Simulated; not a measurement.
**AlNH (doublet): wave-function methods side by side at distance N2–H3 = 3.394 Å, 6-31G**

Aim: climb from Hartree-Fock through coupled cluster and multireference methods for AlNH (doublet) at one geometry and basis, and see what each rung misses.

Method: 6-31G, core rule «outside noble gas», up to 6 orbitals frozen; program: unnamed code, Gaussian basis.

Plan: UHF; CCSD(T) on ROHF; CCSD(T) on UHF; BCCD(T) on ROHF; CISD; CCSDT(Q) on ROHF; CCSDT(Q) on UHF; CASSCF and MRCISD+Q, 3 electrons in 3 orbitals; CASSCF and NEVPT2, 3 electrons in 3 orbitals; CASSCF and MRCISD+Q, 9 electrons in 9 orbitals; CASSCF and NEVPT2, 9 electrons in 9 orbitals; Full CI.

18 further runs of the same task are left out: 1 for a mislabelled method, 1 for a known fault of the program, 15 that didn't finish, 1 set aside as unsound or not needed.

### 1 What is computed

The geometry derives from a PBE0/def2-TZVP stationary point (not a proven minimum). One bond is set to the value named and the two fragments are kept rigid.

3 atoms, charge 0, spin multiplicity 2.

Atoms are counted from 1 here; the program's logs count them from 0.

Bond lengths: Al1–N2 1.737 Å.

In the tables R marks a restricted open-shell determinant and U an unrestricted one; 'pair' is the active space of 3 electrons in 3 orbitals; 'valence' is the active space of 9 electrons in 9 orbitals; energies count from the table's Hartree-Fock row.

### 2 UHF

in.yaml reads:

```yaml
crystal:
  periodic: [false, false, false]
  atoms:
    - {symbol: Al, position_ang: [0.000000, -0.007424, 0.677128]}
    - {symbol: N, position_ang: [0.000000, -0.146761, -1.054702]}
    - {symbol: H, position_ang: [0.000000, 2.238188, -3.469501]}
basis:
  gaussian: {orbitals: 6-31G}
magnetization: {spin_polarized: true, initial_magnetization: 1}
hamiltonian: {xc: hf}
output: {orbitals: {seedname: orbitals}}
```

On the command line:

```
$ dft run in.yaml --threads 1 --pin off --events-out ev --progress --plain --max-ram 2393MiB
```

What it wrote, cut to the lines that bear on the results:

```text
Functional definition: HF
  name "HF"
  cite "Fock, Z. Phys. 61, 126 (1930) doi:10.1007/BF01340294"
  parent pbe
[...]
304 factors; integrals over basis functions are off by at most 1.6e-4 eV
[...]
mean field -8074.34859357 eV, -296.7268378238 hartree, gradient 8.9e-7 eV, S^2 1.916003; 12 other end points of the search recorded, 0 dependent functions left out
reference -8074.34859357 eV, -296.7268378238 hartree; 11, 10 occupied and 13, 14 virtual orbitals, 304 factors
Total energy: -8074.34859357 eV, -296.7268378238 hartree
```

It took 1.2 s on 1 thread of Arm Neoverse V1, shared host.

From the report: ⟨S²⟩ of the determinant 1.916 (pure doublet: 0.75). The determinant is far from a pure spin state, so its energy mixes those of several spin states (harmless only where they are near-degenerate, as at dissociation).

### 3 CCSD(T) on ROHF

in.yaml, as its differences from that of step 2:

```diff
@@ -8,4 +8,3 @@
   gaussian: {orbitals: 6-31G}
-magnetization: {spin_polarized: true, initial_magnetization: 1}
-hamiltonian: {xc: hf}
-output: {orbitals: {seedname: orbitals}}
+magnetization: {spin_polarized: false, initial_magnetization: 1}
+correlation: {method: ccsd_t, electrons: outside_noble_gas}
```

Same command.

What it wrote, cut to the lines that bear on the results:

```text
Functional definition: HF
  name "HF"
  cite "Fock, Z. Phys. 61, 126 (1930) doi:10.1007/BF01340294"
  parent pbe
[...]
304 factors; integrals over basis functions are off by at most 1.6e-4 eV
[...]
mean field -8071.81539671 eV, -296.6337445560 hartree, gradient 3.3e-6 eV, S^2 0.750000; 14 other end points of the search recorded, 0 dependent functions left out
[...]
determinant -8071.81539671 eV, -296.6337445560 hartree, with singles and doubles -8075.17314987 eV, -296.7571397089 hartree
determinant -8071.81096322 eV, -296.6335816284 hartree, with singles and doubles -8075.18547067 eV, -296.7575924900 hartree
determinant -8071.46064376 eV, -296.6207076258 hartree, with singles and doubles -8076.84986303 eV, -296.8187577809 hartree
determinant -8068.99371931 eV, -296.5300498241 hartree, with singles and doubles -8075.88651366 eV, -296.7833553446 hartree
determinant -8068.89978444 eV, -296.5265977815 hartree, with singles and doubles -8075.90842310 eV, -296.7841605014 hartree
determinant -8071.46064376 eV, -296.6207076258 hartree, with singles and doubles -8076.83641492 eV, -296.8182635720 hartree
determinant -8068.89978444 eV, -296.5265977815 hartree, with singles and doubles -8077.34006730 eV, -296.8367724554 hartree
unrestricted determinant -8074.34859357 eV, -296.7268378238 hartree, S^2 1.9160
6 core orbitals not correlated: weight in the atoms' cores, before any rotation towards them, 1.000 or more for the frozen orbitals, at most 0.000 for the correlated occupied ones
reference -8068.89978444 eV, -296.5265977815 hartree; 5, 4 occupied and 13, 14 virtual orbitals, 304 factors
second order -6.31064574 eV of doubles, -0.03051359 eV of singles
cycle   1  -8.44028586 eV  change   -3.0e-6 eV  update   1.5e-6
cycle   2  -8.44028403 eV  change    1.8e-6 eV  update   1.1e-6
perturbative correction -0.23196345 eV, -0.0085244997 hartree
WARN: these amplitudes may be one of several solutions (largest doubles amplitude 0.13, level shift 8.39 eV)
Total energy: -8077.57203193 eV, -296.8452969984 hartree
```

Wall time 4 s (1 thread of Arm Neoverse V1, shared host).

From the report: correlation -8.6722 eV; T1 0.319; largest double amplitude 0.13. The report flags that the cluster equations may have other roots.

### 4 CCSD(T) on UHF

in.yaml, as its differences from that of step 3:

```diff
@@ -8,3 +8,3 @@
   gaussian: {orbitals: 6-31G}
-magnetization: {spin_polarized: false, initial_magnetization: 1}
+magnetization: {spin_polarized: true, initial_magnetization: 1}
 correlation: {method: ccsd_t, electrons: outside_noble_gas}
```

Same command.

What it wrote, cut to the lines that bear on the results:

```text
Functional definition: HF
  name "HF"
  cite "Fock, Z. Phys. 61, 126 (1930) doi:10.1007/BF01340294"
  parent pbe
[...]
304 factors; integrals over basis functions are off by at most 1.6e-4 eV
[...]
mean field -8074.34859357 eV, -296.7268378238 hartree, gradient 2.8e-10 eV, S^2 1.916003; 48 other end points of the search recorded, 0 dependent functions left out
determinant -8074.34859357 eV, -296.7268378238 hartree, with singles and doubles -8077.12871247 eV, -296.8290053087 hartree
determinant -8074.33931211 eV, -296.7264967363 hartree, with singles and doubles -8077.11255381 eV, -296.8284114892 hartree
determinant -8074.29235938 eV, -296.7247712554 hartree, with singles and doubles -8077.00042636 eV, -296.8242908812 hartree
determinant -8074.19385645 eV, -296.7211513394 hartree, with singles and doubles -8077.38226140 eV, -296.8383230600 hartree
[...]
determinant -8073.33536272 eV, -296.6896022767 hartree, with singles and doubles -8077.01390602 eV, -296.8247862495 hartree
determinant -8073.33446359 eV, -296.6895692341 hartree, with singles and doubles -8077.01319753 eV, -296.8247602130 hartree
determinant -8073.33104345 eV, -296.6894435464 hartree, with singles and doubles -8077.00955225 eV, -296.8246262513 hartree
determinant -8071.46072002 eV, -296.6207104282 hartree, with singles and doubles -8076.83638788 eV, -296.8182625781 hartree
6 core orbitals not correlated: weight in the atoms' cores, before any rotation towards them, 1.000 or more for the frozen orbitals, at most 0.000 for the correlated occupied ones
reference -8074.19385645 eV, -296.7211513394 hartree; 5, 4 occupied and 13, 14 virtual orbitals, 304 factors
second order -2.38760811 eV of doubles, -0.00000000 eV of singles
cycle   1  -3.19762721 eV  change   -1.4e-6 eV  update   5.2e-6
perturbative correction -0.10108486 eV, -0.0037148000 hartree
Total energy: -8077.49256852 eV, -296.8423767721 hartree
```

Run time: 8 s. Hardware: 1 thread of Arm Neoverse V1, shared host.

From the report: ⟨S²⟩ of the determinant 1.807 (pure doublet: 0.75); correlation -3.2987 eV; T1 0.068; largest double amplitude 0.10. The determinant is far from a pure spin state, so its energy mixes those of several spin states (harmless only where they are near-degenerate, as at dissociation).

### 5 BCCD(T) on ROHF

in.yaml, as its differences from that of step 4:

```diff
@@ -8,3 +8,3 @@
   gaussian: {orbitals: 6-31G}
-magnetization: {spin_polarized: true, initial_magnetization: 1}
-correlation: {method: ccsd_t, electrons: outside_noble_gas}
+magnetization: {spin_polarized: false, initial_magnetization: 1}
+correlation: {method: bccd_t, electrons: outside_noble_gas}
```

Launched as before.

What it wrote, cut to the lines that bear on the results:

```text
Functional definition: HF
  name "HF"
  cite "Fock, Z. Phys. 61, 126 (1930) doi:10.1007/BF01340294"
  parent pbe
[...]
304 factors; integrals over basis functions are off by at most 1.6e-4 eV
[...]
mean field -8071.81539671 eV, -296.6337445560 hartree, gradient 3.3e-6 eV, S^2 0.750000; 14 other end points of the search recorded, 0 dependent functions left out
[...]
determinant -8071.81539671 eV, -296.6337445560 hartree, with singles and doubles -8075.17314987 eV, -296.7571397089 hartree
determinant -8071.81096322 eV, -296.6335816284 hartree, with singles and doubles -8075.18547067 eV, -296.7575924900 hartree
determinant -8071.46064376 eV, -296.6207076258 hartree, with singles and doubles -8076.84986303 eV, -296.8187577809 hartree
determinant -8068.99371931 eV, -296.5300498241 hartree, with singles and doubles -8075.88651366 eV, -296.7833553446 hartree
determinant -8068.89978444 eV, -296.5265977815 hartree, with singles and doubles -8075.90842310 eV, -296.7841605014 hartree
determinant -8071.46064376 eV, -296.6207076258 hartree, with singles and doubles -8076.83641492 eV, -296.8182635720 hartree
determinant -8068.89978444 eV, -296.5265977815 hartree, with singles and doubles -8077.34006730 eV, -296.8367724554 hartree
unrestricted determinant -8074.34859357 eV, -296.7268378238 hartree, S^2 1.9160
6 core orbitals not correlated: weight in the atoms' cores, before any rotation towards them, 1.000 or more for the frozen orbitals, at most 0.000 for the correlated occupied ones
reference -8068.89978444 eV, -296.5265977815 hartree; 5, 4 occupied and 13, 14 virtual orbitals, 304 factors
second order -6.31064574 eV of doubles, -0.03051359 eV of singles
cycle   1  -8.78159862 eV  change   -3.4e-1 eV  update   1.3e-1
[...]
cycle  30  -8.42441605 eV  change    1.0e-6 eV  update   2.0e-6
perturbative correction -0.16849044 eV, -0.0061919096 hartree
WARN: these amplitudes may be one of several solutions (largest doubles amplitude 0.09, level shift 8.39 eV)
Total energy: -8077.49269093 eV, -296.8423812704 hartree
```

It took 4.8 s on 1 thread of Arm Neoverse V1, shared host.

From the report: correlation -8.5929 eV; largest double amplitude 0.09. The report flags that the cluster equations may have other roots.

### 6 CISD

in.yaml, as its differences from that of step 5:

```diff
@@ -9,2 +9,2 @@
 magnetization: {spin_polarized: false, initial_magnetization: 1}
-correlation: {method: bccd_t, electrons: outside_noble_gas}
+correlation: {active_space: {ras: {orbitals: [4, 1, 13], electrons: 9, max_holes: 2, max_particles: 2}, fixed_orbitals: true}}
```

Same command.

What it wrote, cut to the lines that bear on the results:

```text
Functional definition: HF
  name "HF"
  cite "Fock, Z. Phys. 61, 126 (1930) doi:10.1007/BF01340294"
  parent pbe
[...]
304 factors; integrals over basis functions are off by at most 1.6e-4 eV
[...]
mean field -8071.81539671 eV, -296.6337445560 hartree, gradient 3.3e-6 eV, S^2 0.750000; 13 other end points of the search recorded, 0 dependent functions left out
reference -8071.81539671 eV, -296.6337445560 hartree; 11, 10 occupied and 13, 14 virtual orbitals, 304 factors
state -8075.48708309 eV, -296.7686765419 hartree
Total energy: -8075.48708309 eV, -296.7686765419 hartree
```

It took 1.2 s on 1 thread of Arm Neoverse V1, shared host.

From the report: 3,916 determinants.

### 7 CCSDT(Q) on ROHF

in.yaml, as its differences from that of step 6:

```diff
@@ -9,2 +9,2 @@
 magnetization: {spin_polarized: false, initial_magnetization: 1}
-correlation: {active_space: {ras: {orbitals: [4, 1, 13], electrons: 9, max_holes: 2, max_particles: 2}, fixed_orbitals: true}}
+correlation: {method: ccsdt_q, electrons: outside_noble_gas}
```

Same command.

What it wrote, cut to the lines that bear on the results:

```text
Functional definition: HF
  name "HF"
  cite "Fock, Z. Phys. 61, 126 (1930) doi:10.1007/BF01340294"
  parent pbe
[...]
504 factors; integrals over basis functions are off by at most 1.0e-7 eV
[...]
mean field -8071.81552544 eV, -296.6337492870 hartree, gradient 1.8e-6 eV, S^2 0.750000; 14 other end points of the search recorded, 0 dependent functions left out
[...]
determinant -8071.81552544 eV, -296.6337492870 hartree, with singles and doubles -8075.17329631 eV, -296.7571450903 hartree
determinant -8071.81108417 eV, -296.6335860731 hartree, with singles and doubles -8075.18560414 eV, -296.7575973947 hartree
determinant -8071.46079166 eV, -296.6207130610 hartree, with singles and doubles -8076.85001139 eV, -296.8187632332 hartree
determinant -8068.99384680 eV, -296.5300545094 hartree, with singles and doubles -8075.88665516 eV, -296.7833605445 hartree
determinant -8068.89991940 eV, -296.5266027410 hartree, with singles and doubles -8075.90856895 eV, -296.7841658615 hartree
determinant -8071.46079166 eV, -296.6207130610 hartree, with singles and doubles -8076.83656258 eV, -296.8182689985 hartree
determinant -8068.89991940 eV, -296.5266027410 hartree, with singles and doubles -8077.34020997 eV, -296.8367776986 hartree
unrestricted determinant -8074.34871925 eV, -296.7268424424 hartree, S^2 1.9160
6 core orbitals not correlated: weight in the atoms' cores, before any rotation towards them, 1.000 or more for the frozen orbitals, at most 0.000 for the correlated occupied ones
reference -8068.89991940 eV, -296.5266027410 hartree; 5, 4 occupied and 13, 14 virtual orbitals, 504 factors
second order -6.31067172 eV of doubles, -0.03051334 eV of singles
cycle   1  -8.44028810 eV  change    2.5e-6 eV  update   4.7e-2
[...]
cycle  85  -8.62491303 eV  change    1.1e-6 eV  update   3.7e-7
perturbative correction -0.04387363 eV, -0.0016123261 hartree
WARN: these amplitudes may be one of several solutions (largest doubles amplitude 0.26, level shift 8.39 eV)
Total energy: -8077.56870606 eV, -296.8451747750 hartree
```

It took 14 s on 1 thread of Arm Neoverse V1, shared host.

From the report: correlation -8.6688 eV; T1 0.273; largest double amplitude 0.26. The report flags that the cluster equations may have other roots.

### 8 CCSDT(Q) on UHF

in.yaml, as its differences from that of step 7:

```diff
@@ -8,3 +8,3 @@
   gaussian: {orbitals: 6-31G}
-magnetization: {spin_polarized: false, initial_magnetization: 1}
+magnetization: {spin_polarized: true, initial_magnetization: 1}
 correlation: {method: ccsdt_q, electrons: outside_noble_gas}
```

Launched as before.

What it wrote, cut to the lines that bear on the results:

```text
Functional definition: HF
  name "HF"
  cite "Fock, Z. Phys. 61, 126 (1930) doi:10.1007/BF01340294"
  parent pbe
[...]
504 factors; integrals over basis functions are off by at most 1.0e-7 eV
[...]
mean field -8074.34871925 eV, -296.7268424424 hartree, gradient 2.4e-10 eV, S^2 1.916009; 48 other end points of the search recorded, 0 dependent functions left out
determinant -8074.34871925 eV, -296.7268424424 hartree, with singles and doubles -8077.12885062 eV, -296.8290103857 hartree
determinant -8074.33943480 eV, -296.7265012451 hartree, with singles and doubles -8077.11268307 eV, -296.8284162393 hartree
determinant -8074.29247844 eV, -296.7247756308 hartree, with singles and doubles -8077.00055419 eV, -296.8242955787 hartree
determinant -8074.19399452 eV, -296.7211564135 hartree, with singles and doubles -8077.38239594 eV, -296.8383280044 hartree
[...]
determinant -8073.33460382 eV, -296.6895743876 hartree, with singles and doubles -8077.01333524 eV, -296.8247652738 hartree
determinant -8073.33117595 eV, -296.6894484158 hartree, with singles and doubles -8077.00968913 eV, -296.8246312816 hartree
determinant -8071.46086789 eV, -296.6207158624 hartree, with singles and doubles -8076.83655950 eV, -296.8182688851 hartree
6 core orbitals not correlated: weight in the atoms' cores, before any rotation towards them, 1.000 or more for the frozen orbitals, at most 0.000 for the correlated occupied ones
reference -8074.19399452 eV, -296.7211564135 hartree; 5, 4 occupied and 13, 14 virtual orbitals, 504 factors
second order -2.38761750 eV of doubles, -0.00000000 eV of singles
cycle   1  -2.71144265 eV  change   -3.2e-1 eV  update   9.8e-2
[...]
cycle  50  -3.34149993 eV  change    6.7e-7 eV  update   7.1e-7
perturbative correction -0.02215795 eV, -0.0008142895 hartree
Total energy: -8077.55765239 eV, -296.8447685603 hartree
```

Wall time 14 s (1 thread of Arm Neoverse V1, shared host).

From the report: ⟨S²⟩ of the determinant 1.807 (pure doublet: 0.75); correlation -3.3637 eV; T1 0.074; largest double amplitude 0.12. The determinant is far from a pure spin state, so its energy mixes those of several spin states (harmless only where they are near-degenerate, as at dissociation).

(Part 1 of 2 ends here.)
